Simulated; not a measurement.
# The cluster PdSe2− (doublet): a spread of methods and bases

Aim: run the cluster PdSe2− (doublet) under a spread of inputs, and see what each costs and gives.

Program: an electronic-structure code, Gaussian basis. Level of theory: the settings change from run to run. These are calculated values, not measurements.

2 further runs of the same task are left out: 2 set aside as unsound or not needed. Runs told in other sessions of the task aren't counted.

**1. The relaxed structure**

The structure was relaxed beforehand with PBE0-D4 in a triple-zeta def2 set. Pd takes a core potential in def2 sets; no spin-orbit term is included.

3 atoms, charge -1, spin multiplicity 2.

Atoms are counted from 1 here; the program's logs count them from 0.

Bond lengths: Pd1–Se2 2.425 Å, Pd1–Se3 2.425 Å, Se2–Se3 2.414 Å. Angles: Se2–Pd1–Se3 59.7°, Pd1–Se2–Se3 60.2°, Pd1–Se3–Se2 60.2°.

**2. RPBE/def2-TZVPD**

This run has multiplicity 4, coordinates scaled by 1.12, D4 dispersion.

in.yaml

```yaml
crystal:
  periodic: [false, false, false]
  atoms:
    - {symbol: Pd, position_ang: [-1.178219, -1.019936, 0.198606]}
    - {symbol: Se, position_ang: [0.606314, 0.749102, 1.230835]}
    - {symbol: Se, position_ang: [0.571916, 0.270834, -1.429440]}
basis:
  gaussian: {orbitals: def2-TZVPD}
total_charge: -1
magnetization: {spin_polarized: true, initial_magnetization: 3}
hamiltonian: {xc: {name: RPBE}, dispersion: d4}
```

Launch:

```sh
> dft run in.yaml --threads 4 --pin off --events-out ev --progress --plain --max-ram 3916MiB
```

Output:

```text
Functional definition: RPBE
  name "RPBE"
  cite "Hammer, Hansen & Nørskov, Phys. Rev. B 59, 7413 (1999) doi:10.1103/PhysRevB.59.7413"
  cite "Perdew, Burke & Ernzerhof, Phys. Rev. Lett. 77, 3865 (1996) doi:10.1103/PhysRevLett.77.3865"
  parameter kappa = 0.804
  parameter beta = 0.06672455060314922
  exchange = rpbe_x(kappa = kappa, mu = beta*pi^2/3)
  correlation = pbe_c(beta = beta)
1205 factors; their error is unknown
mean field evaluation 1: about -134173.2188 eV, gradient 2.4e1 eV
mean field evaluation 2: about -134128.7168 eV, gradient 8.7e1 eV
mean field evaluation 4: about -134175.4366 eV, gradient 1.1e1 eV
mean field evaluation 8: about -134174.9781 eV, gradient 1.1e1 eV
mean field evaluation 16: about -134176.2101 eV, gradient 2.9e0 eV
mean field evaluation 32: about -134175.6224 eV, gradient 8.0e0 eV
mean field evaluation 64: about -134176.1411 eV, gradient 2.2e0 eV
mean field evaluation 96: about -134176.0571 eV, gradient 6.7e-1 eV
mean field evaluation 128: about -134173.4617 eV, gradient 2.0e1 eV
mean field evaluation 160: about -134174.7490 eV, gradient 4.3e0 eV
mean field evaluation 192: about -134175.1131 eV, gradient 1.1e0 eV
mean field -134176.28405985 eV, -4930.8874912476 hartree, gradient 7.8e-6 eV, S^2 3.760229; 8 other end points of the search recorded, 0 dependent functions left out
reference -134176.28410015 eV, -4930.8874927284 hartree; 45, 42 occupied and 109, 112 virtual orbitals, 1205 factors
Total energy: -134176.66939407 eV, -4930.9016520191 hartree
```

Wall time 31 s (4 threads of Arm Neoverse V1, shared host).

⟨S²⟩ 3.760.

**3. PBE0/def2-TZVPD**

This run has charge -2, multiplicity 1, atoms shaken by 0.03 Å, D3(BJ) dispersion.

in.yaml

```yaml
crystal:
  periodic: [false, false, false]
  atoms:
    - {symbol: Pd, position_ang: [-1.000549, -0.944049, 0.199454]}
    - {symbol: Se, position_ang: [0.490306, 0.626405, 1.015513]}
    - {symbol: Se, position_ang: [0.501167, 0.222182, -1.249049]}
basis:
  gaussian: {orbitals: def2-TZVPD}
total_charge: -2
hamiltonian: {xc: {name: PBE0}, dispersion: d3bj}
scf: {omitted_lower_state_checks: [starts]}
output: {forces: true}
```

Same command.

Output, cut to the lines that bear on the results:

```text
Functional definition: PBE0
  name "PBE0"
  cite "Adamo & Barone, J. Chem. Phys. 110, 6158 (1999) doi:10.1063/1.478522"
  cite "Perdew, Burke & Ernzerhof, Phys. Rev. Lett. 77, 3865 (1996) doi:10.1103/PhysRevLett.77.3865"
  parent pbe
[...]
1311 factors; their error is unknown
[...]
mean field -134163.64980629 eV, -4930.4231909929 hartree, gradient 2.1e-5 eV, S^2 0.000000; 0 other end points of the search recorded, 0 dependent functions left out
[...]
reference -134163.64982708 eV, -4930.4231917570 hartree; 44, 44 occupied and 110, 110 virtual orbitals, 1311 factors
Total energy: -134163.76385968 eV, -4930.4273823780 hartree
Atom 0 at    -1.000549    -0.944049     0.199454 Å, force    -0.881544    -0.845384    -0.027922 eV/Å
Atom 1 at     0.490306     0.626405     1.015513 Å, force     0.569019     1.052600     2.787010 eV/Å
Atom 2 at     0.501167     0.222182    -1.249049 Å, force     0.312525    -0.207216    -2.759089 eV/Å
Dipole moment:    -0.275805    -0.262423     0.002568 e Å
Checks for a lower state left out: starts
```

Run time: 3.7 s. Hardware: 4 threads of Arm Neoverse V1, shared host.

Largest force 3.033 eV/Å.

**4. revPBE/def2-TZVPD**

This run has a grid of angular degree 47, the search for lower states set to light.

in.yaml

```yaml
crystal:
  periodic: [false, false, false]
  atoms:
    - {symbol: Pd, position_ang: [-1.051982, -0.910657, 0.177326]}
    - {symbol: Se, position_ang: [0.541352, 0.668841, 1.098959]}
    - {symbol: Se, position_ang: [0.510640, 0.241816, -1.276286]}
basis:
  gaussian: {orbitals: def2-TZVPD, final_grid: {core_spheres: 20, valence_spheres: 16, degree: 47}}
total_charge: -1
magnetization: {spin_polarized: true, initial_magnetization: 1}
hamiltonian: {xc: {name: revPBE}}
scf: {lower_state_search: light}
output: {forces: true}
```

Launched as before.

Output, cut to the lines that bear on the results:

```text
Functional definition: revPBE
  name "revPBE"
  cite "Zhang & Yang, Phys. Rev. Lett. 80, 890 (1998) doi:10.1103/PhysRevLett.80.890"
  cite "Perdew, Burke & Ernzerhof, Phys. Rev. Lett. 77, 3865 (1996) doi:10.1103/PhysRevLett.77.3865"
[...]
1205 factors; their error is unknown
[...]
mean field -134173.87091408 eV, -4930.7988097763 hartree, gradient 1.1e-5 eV, S^2 0.754859; 12 other end points of the search recorded, 0 dependent functions left out
[...]
reference -134173.87096576 eV, -4930.7988116756 hartree; 44, 43 occupied and 110, 111 virtual orbitals, 1205 factors
Total energy: -134173.87096576 eV, -4930.7988116756 hartree
Atom 0 at    -1.051982    -0.910657     0.177326 Å, force    -0.191689    -0.165937     0.032311 eV/Å
Atom 1 at     0.541352     0.668841     1.098959 Å, force     0.104069     0.197319     0.619892 eV/Å
Atom 2 at     0.510640     0.241816    -1.276286 Å, force     0.087620    -0.031382    -0.652203 eV/Å
Dipole moment:    -0.534275    -0.462498     0.090058 e Å
```

Wall time 51 s (4 threads of Arm Neoverse V1, shared host); peak memory 0.55 GiB.

Largest force 0.659 eV/Å, ⟨S²⟩ 0.755.

**5. BLYP/ANO-RCC-VTZP**

Options: a grid of angular degree 47, finite nuclei, a point charge of 0.50 e beside it, relativity set to none.

in.yaml

```yaml
crystal:
  periodic: [false, false, false]
  atoms:
    - {symbol: Pd, position_ang: [-1.051982, -0.910657, 0.177326]}
    - {symbol: Se, position_ang: [0.541352, 0.668841, 1.098959]}
    - {symbol: Se, position_ang: [0.510640, 0.241816, -1.276286]}
basis:
  gaussian: {orbitals: ANO-RCC-VTZP, final_grid: {core_spheres: 20, valence_spheres: 16, degree: 47}, nuclear_model: gaussian, point_charges: [{charge: 0.50, position_ang: [3.446, -0.531, -0.264]}]}
total_charge: -1
magnetization: {spin_polarized: true, initial_magnetization: 1}
hamiltonian: {xc: {name: BLYP}, pseudopotentials: {relativity: none}}
output: {forces: true}
```

Same command.

Output, cut to the lines that bear on the results:

```text
Functional definition: BLYP
  name "BLYP"
  cite "Becke, Phys. Rev. A 38, 3098 (1988) doi:10.1103/PhysRevA.38.3098"
  cite "Lee, Yang & Parr, Phys. Rev. B 37, 785 (1988) doi:10.1103/PhysRevB.37.785"
[...]
1427 factors; their error is unknown
[...]
mean field -261293.12996520 eV, -9602.3454153763 hartree, gradient 1.9e-5 eV, S^2 0.752234; 6 other end points of the search recorded, 0 dependent functions left out
[...]
reference -261293.13023175 eV, -9602.3454251720 hartree; 58, 57 occupied and 96, 97 virtual orbitals, 1427 factors
WARN: the results are in doubt because the basis set is contracted for relativity, which is off
Total energy: -261293.13023175 eV, -9602.3454251720 hartree
Atom 0 at    -1.051982    -0.910657     0.177326 Å, force     0.710115     0.523633    -0.094258 eV/Å
Atom 1 at     0.541352     0.668841     1.098959 Å, force    -0.122997    -0.493898    -0.867509 eV/Å
Atom 2 at     0.510640     0.241816    -1.276286 Å, force     0.106745    -0.199638     0.990027 eV/Å
Dipole moment:    -1.090461    -0.497737     0.163274 e Å
In doubt: the basis set is contracted for relativity, which is off
```

Run time: 22 s. Hardware: 4 threads of Arm Neoverse V1, shared host; peak memory 0.59 GiB.

Largest force 1.016 eV/Å, ⟨S²⟩ 0.752. The log holds a warning on this run.

**6. All runs side by side**

| level | charge | multiplicity | geometry | functions | energy (eV) | time |
| --- | --- | --- | --- | --- | --- | --- |
| RPBE/def2-TZVPD | -1 | 4 | scaled | 154 | -134176.669 | 31 s |
| PBE0/def2-TZVPD | -2 | 1 | shaken | 154 | -134163.764 | 3.7 s |
| revPBE/def2-TZVPD | -1 | 2 | relaxed | 154 | -134173.871 | 51 s |
| BLYP/ANO-RCC-VTZP | -1 | 2 | relaxed, point charge | 154 | -261293.130 | 22 s |

**7. Outcome**

| quantity | value |
| --- | --- |
| runs | 4 |
| quickest | PBE0/def2-TZVPD, 3.7 s |
| slowest | revPBE/def2-TZVPD, 51 s |

In words: The runs differ in state or geometry as well as level, so their energies can't be set against each other. Run time spans a factor of 14, from PBE0/def2-TZVPD to revPBE/def2-TZVPD. The jobs differ in tasks and options as well as level. At the PBE0-D4/def2-TZVPD geometry and in the same state, the sound runs without point charges leave forces up to 0.66 eV/Å (revPBE/def2-TZVPD).

A small anion of this charge may not be bound in the gas phase; the finite basis can hold electrons that would leave.
